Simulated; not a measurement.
In plane-wave PAW PBE, BeO in the wurtzite structure (P6_3mc) relaxes to a = 2.712 Å, c = 4.404 Å. Be has 4 nearest neighbours from 1.66 Å (tetrahedral); O has 4 nearest neighbours from 1.66 Å (tetrahedral). Against the elements it lies at -2724 meV/atom, with no fitted shifts.

It is gapped at this level: 7.45 eV (direct). The valence maximum lies at Γ and the conduction minimum at Γ. The electron mass is 0.53, 0.60, 0.60 mₑ (principal values). The hole mass is 0.38, 3.4, 3.4 mₑ (principal values).

The bulk modulus is 209 GPa.

Measured, for comparison: gap (eV) 11.29 [Γ/Γ; static lattice; as given in Anna Miglio, Véronique Brousseau-Couture, Emile Godbout et al., npj Computational Materials (2020), arXiv:2011.12765] against 7.45. The calculation is for a static lattice.

The PBE relaxation kept the symmetry of its start. The references are the lowest solids computed at this level, not always the standard phases (solids in place of the gases).

Potentials: the later of the program's two PAW sets.
